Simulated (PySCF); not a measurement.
**OH (SMILES [OH]) at USCS-MP2/aug-cc-pVTZ**

Aim: the vertical electron affinity of OH at USCS-MP2/aug-cc-pVTZ, from 2 runs. The job is set up through a Python script.

Program for the calculation: PySCF 2.14.0.

2 further runs of the same task are left out: 2 set aside as unsound or not needed. Runs told in other sessions of the task aren't counted.

**Experimental background.**

The best established values for the free radical concern the A ²Σ⁺–X ²Π transition. Comb-referenced laser-induced fluorescence on a cold molecular beam puts the v = 0 origin of A at 971954529.2 MHz for ¹⁶OH and at 973940524.8 MHz for ¹⁶OD, the latter with errors of 0.021 and 0.062 MHz [1]. These are origins of an effective Hamiltonian written in N². The stretch is softer in A than in X, so zero-point energy lowers the origin by roughly 280 cm⁻¹ in OH and 200 cm⁻¹ in OD relative to the difference between the potential minima.

For OD, a fit to earlier term values gives 32528.873 cm⁻¹, counted from the lowest X level [2]. This is about 42 cm⁻¹ above the beam value because the zero of energy differs.

The rotational constants of A (v = 0) are 508601.5809 ± 0.0053 MHz for OH and 271124.841 ± 0.013 MHz for OD [1]. For X (v = 0), a global fit from earlier work gives 555661.4693 and 296158.6891 MHz [1], while another set based on earlier data has 18.5504 and 9.8831 cm⁻¹ [2]. The two OH values differ by about 0.016 cm⁻¹, probably through the form of the Hamiltonian. The spin-orbit constant of X in OH, also from earlier data, is −139.0746 cm⁻¹ [2].

Hyperfine constants of A (v = 0) come from fits that join the beam lines to earlier splittings. For the proton, b_F is 772.077 ± 0.026 MHz and c is 161.732 ± 0.068 MHz; for the deuteron they are 118.468 ± 0.020 and 24.863 ± 0.056 MHz, with eQq₀ = 0.277 ± 0.026 MHz [1]. The ratios of H to D, near 6.5, are those expected from the nuclear moments.

The D ²Σ⁻ state was measured by vacuum-ultraviolet Fourier-transform absorption in discharges through water vapour and helium. Counted from the lowest X level, its v = 0 and v = 1 origins are 81798.3457 ± 0.0084 and 84361.745 ± 0.033 cm⁻¹ in OH, and 81904.8700 ± 0.0092 and 83813.5024 ± 0.0059 cm⁻¹ in OD [2]. The vibrational intervals are thus 2563.40 and 1908.63 cm⁻¹. In OD, B is 8.22893 ± 0.00045 cm⁻¹ for v = 0 and 8.0568 ± 0.0059 cm⁻¹ for v = 1 [2].

Matrix values are less direct. The OH stretch lies at 3548.5 cm⁻¹ in irradiated, carbon-doped solid argon at 10 K [4]. A harmonic frequency for the free radical should be roughly 190 cm⁻¹ higher, mostly through anharmonicity, with some 20 cm⁻¹ due to the matrix. In solid neon at 7 K, OH from photolysed trace water shows sharp lines at 308 and 283 nm [3], which match the 0–0 and 1–0 bands of A–X.

The most doubtful value for structural comparison is B = 15.201 ± 0.014 cm⁻¹ for D (v = 0) in OH, a locally perturbed level fitted with higher-order terms [2]. It is about two per cent below what mass scaling from OD gives.

Sources

[1] "Precision spectra of $A\, ^2\Sigma^+,v'=0 \leftarrow X\, ^2\Pi_{3/2},v''=0,J''=3/2$ transitions in $^{16}$OH and $^{16}$OD" (2018, arXiv:1805.10194)
[2] "High-resolution one-photon absorption spectroscopy of the $D\,{}^2\Sigma^- \leftarrow X\,{}^2\Pi$ system of radical OH and OD" (2017, arXiv:1709.02509)
[3] "Can neutral and ionized PAHs be carriers of the UV extinction bump and the diffuse interstellar bands?" (2011, arXiv:1108.2972)
[4] "Laboratory experiments on the low temperature formation of carbonaceous grains in the ISM" (2017, arXiv:1710.08445)

This is context; the session makes no direct comparison.

## Step 1: The system as given

The species is OH (2 atoms), meant as a doublet with charge 0. As SMILES, `[OH]`. The coordinates come from a GFN2-xTB relaxation.

Bond lengths: O1–H2 0.963 Å.

## Step 2: The energy at USCS-MP2/aug-cc-pVTZ

input.xyz

```xyz
2
HO
O      0.411770    -0.131830     0.212430
H     -0.411770     0.131830    -0.212430
```

job.py

```python
from pyscf import gto, mp

system = gto.Mole()
system.atom = 'input.xyz'
system.verbose = 3
system.spin = 1
system.basis = 'aug-cc-pvtz'
system.max_memory = 1860
system.build()

mf = system.UHF()
mf.conv_tol = 1e-10
mf.kernel()
if not mf.converged:
    mf = mf.newton().run(mf.mo_coeff, mf.mo_occ)

pt = mp.MP2(mf, frozen=1).run()
energy = mf.e_tot + 1.2 * pt.e_corr_os + pt.e_corr_ss / 3
print('E(%s) = %.9f' % ('SCS-MP2', energy))
```

Run with:

```
$ OMP_NUM_THREADS=1 python job.py
```

The program printed:

```text
converged SCF energy = -75.4218273547049  <S^2> = 0.75699968  2S+1 = 2.0069875
E(UMP2) = -75.6263039334205  E_corr = -0.204476578715603
E(SCS-UMP2) = -75.6257558193936  E_corr = -0.203928464688749
E(SCS-MP2) = -75.625755819
```

Run time: 1.4 s. Hardware: 1 thread of Arm Neoverse V1, shared host; peak memory 0.14 GiB.

## Step 3: The singlet anion

run.py

```python
from pyscf import gto, scf, mp

mol = gto.Mole()
mol.atom = 'O 0.411770 -0.131830 0.212430; H -0.411770 0.131830 -0.212430'
mol.charge = -1
mol.verbose = 4
mol.max_memory = 1860
mol.spin = 0
mol.basis = 'aug-cc-pvtz'
mol.build()

mf = scf.RHF(mol)
mf.conv_tol = 1e-10
mf.kernel()
if not mf.converged:
    mf = mf.newton().run(mf.mo_coeff, mf.mo_occ)

pt = mp.MP2(mf, frozen=1).run()
e_final = mf.e_tot + 1.2 * pt.e_corr_os + pt.e_corr_ss / 3
print('E(%s) = %.9f' % ('SCS-MP2', e_final))
```

Run with:

```
$ OMP_NUM_THREADS=1 python run.py
```

The program printed:

```text
PySCF version 2.14.0

[INPUT] num. atoms = 2
[INPUT] num. electrons = 10
[INPUT] charge = -1
[INPUT] spin (= nelec alpha-beta = 2S) = 0
[INPUT] symmetry False subgroup None
[INPUT] Mole.unit = angstrom
[INPUT] Symbol           X                Y                Z      unit          X                Y                Z       unit  Magmom
[INPUT]  1 O      0.411770000000  -0.131830000000   0.212430000000 AA    0.778132526312  -0.249122595001   0.401434520641 Bohr   0.0
[INPUT]  2 H     -0.411770000000   0.131830000000  -0.212430000000 AA   -0.778132526312   0.249122595001  -0.401434520641 Bohr   0.0

nuclear repulsion = 4.39400761915188
number of shells = 22
number of NR pGTOs = 83
number of NR cGTOs = 69
basis = aug-cc-pvtz
ecp = {}

******** <class 'pyscf.scf.hf.RHF'> ********
method = RHF
initial guess = minao
damping factor = 0
level_shift factor = 0
DIIS = <class 'pyscf.scf.diis.CDIIS'>
diis_start_cycle = 1
diis_space = 8
diis_damp = 0
SCF conv_tol = 1e-10
SCF conv_tol_grad = None
SCF max_cycles = 50
direct_scf = True
direct_scf_tol = 1e-13
Set gradient conv threshold to 1e-05
Initial guess from minao.
init E= -75.0598338091462
  HOMO = -0.434082645661449  LUMO = 0.0271053542101285  gap/eV = 12.54956
cycle= 1 E= -75.2777410794336  delta_E= -0.218  |g|= 0.776  |ddm|= 0.68
  HOMO = 0.0913735195744612  LUMO = 0.178569527911232  gap/eV = 2.37272
cycle= 2 E= -75.2955451602006  delta_E= -0.0178  |g|= 0.797  |ddm|= 0.726
  HOMO = -0.101114124672575  LUMO = 0.178139200095131  gap/eV = 7.59887
cycle= 3 E= -75.4120804952198  delta_E= -0.117  |g|= 0.0201  |ddm|= 0.333
  HOMO = -0.105486224709179  LUMO = 0.178777644852044  gap/eV = 7.73521
cycle= 4 E= -75.4121818889643  delta_E= -0.000101  |g|= 0.00855  |ddm|= 0.0211
  HOMO = -0.108643802475048  LUMO = 0.178690210701408  gap/eV = 7.81876
cycle= 5 E= -75.4121978198922  delta_E= -1.59e-05  |g|= 0.00138  |ddm|= 0.00599
  HOMO = -0.108900582568507  LUMO = 0.178671797913051  gap/eV = 7.82524
cycle= 6 E= -75.4121987042705  delta_E= -8.84e-07  |g|= 0.000304  |ddm|= 0.00214
  HOMO = -0.108870672710289  LUMO = 0.178668124232251  gap/eV = 7.82433
cycle= 7 E= -75.4121987595985  delta_E= -5.53e-08  |g|= 4.4e-05  |ddm|= 0.000761
  HOMO = -0.108865937934323  LUMO = 0.178667864709858  gap/eV = 7.82419
cycle= 8 E= -75.412198761323  delta_E= -1.72e-09  |g|= 1.33e-05  |ddm|= 0.000131
  HOMO = -0.108865544884688  LUMO = 0.178668070258169  gap/eV = 7.82419
cycle= 9 E= -75.4121987615042  delta_E= -1.81e-10  |g|= 3.27e-06  |ddm|= 3.04e-05
  HOMO = -0.108865623608485  LUMO = 0.178668169871658  gap/eV = 7.82419
cycle= 10 E= -75.4121987615163  delta_E= -1.21e-11  |g|= 2.29e-07  |ddm|= 7.91e-06
  HOMO = -0.108865647768896  LUMO = 0.178668172632442  gap/eV = 7.82419
Extra cycle  E= -75.4121987615165  delta_E= -2.84e-13  |g|= 1.25e-07  |ddm|= 8.72e-07
converged SCF energy = -75.4121987615165

******** <class 'pyscf.mp.mp2.RMP2'> ********
nocc = 4, nmo = 68
frozen orbitals 1
E(RMP2) = -75.7022737875963  E_corr = -0.2900750260797
E(SCS-RMP2) = -75.6957877672651  E_corr = -0.283589005748566
E_corr(same-spin) = -0.0744242602466248
E_corr(oppo-spin) = -0.215650765833076
E(SCS-MP2) = -75.695787767
```

Run time: 1.1 s. Hardware: 1 thread of Arm Neoverse V1, shared host; peak memory 0.14 GiB.

## Step 4: Summary of results

At USCS-MP2/aug-cc-pVTZ, 1 core orbital frozen:

| quantity | value |
| --- | --- |
| doublet OH: total energy | -75.62576 Eh |
| doublet OH: dipole moment (Hartree–Fock density) | 1.76 D |
| doublet OH: HOMO energy (Hartree–Fock orbitals) (highest over α and β) | -13.99 eV |
| doublet OH: LUMO energy (Hartree–Fock orbitals) (lowest over α and β) | 0.81 eV |
| doublet OH: correlation energy (1 core orbital frozen) | -203.9 mEh |
| doublet OH: ⟨S²⟩ of the reference determinant | 0.757 |
| singlet anion: total energy | -75.69579 Eh |
| singlet anion: HOMO energy (Hartree–Fock orbitals) | -2.96 eV |
| singlet anion: LUMO energy (Hartree–Fock orbitals) | 4.86 eV |
| singlet anion: HOMO–LUMO gap (to an unbound level, set by the basis) | 7.82 eV |
| singlet anion: correlation energy (1 core orbital frozen) | -283.6 mEh |
| vertical electron affinity (to the singlet anion) | 1.906 eV |

At fixed nuclei the extra electron is bound by 1.91 eV (44 kcal/mol).
